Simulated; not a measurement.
## Equilibrium lattice constant a of some bcc solids

Method: rVV10 (PAW). References are measured values corrected to a static lattice. The table is a random draw of 6 from 12 solids with such references.

Values in Å.

| solid | reference | rVV10 | error (%) |
|---|---|---|---|
| bcc Mo | 3.141 | 3.184 | +1.37 |
| bcc Fe | 2.853 | 2.840 | -0.46 |
| bcc Rb | 5.576 | 5.471 | -1.88 |
| bcc Nb | 3.294 | 3.335 | +1.24 |
| bcc Ba | 4.995 | 4.921 | -1.48 |
| bcc Cs | 6.039 | 5.852 | -3.10 |

Over these 6 solids the mean error is -0.72 %, the mean absolute error 1.59 % (median 1.43 %), and the worst case bcc Cs at -3.10 %; the value is too low in 4 of 6 cases. Over all 12 the mean error is -0.55 % and the mean absolute error 1.41 % (median 1.36 %).

All these references are brought to a static lattice.

Spin–orbit coupling is left out, also for the solids with elements from indium on (bcc Ba, bcc Cs); its size isn't shown.

Differences are worked out from the printed values.

The program's density-functional and Hartree–Fock values are scalar-relativistic unless marked +SOC, with PAW data made under PBE.

The program's runs of these crystals have no spin polarisation, but for bcc Fe.

Density-functional runs with spin start from parallel moments for bcc Fe.

Not in this set, of the bcc solids with a reference value in our tables and a result at some level: 3 for a high-temperature or high-pressure phase (bcc Ti, bcc Tl, bcc Zr); 1 for a magnetic order that the level lost (rVV10) (antiferromagnetic bcc Cr). These can be a level's worst cases. Values held back for tests aren't counted. Layered and molecular crystals are counted apart. The metals Ce to Yb are counted apart.

References as tabulated in Mejia-Rodriguez and Trickey (2018), arXiv:1807.09216; Csonka et al. (2009), arXiv:0903.4037.
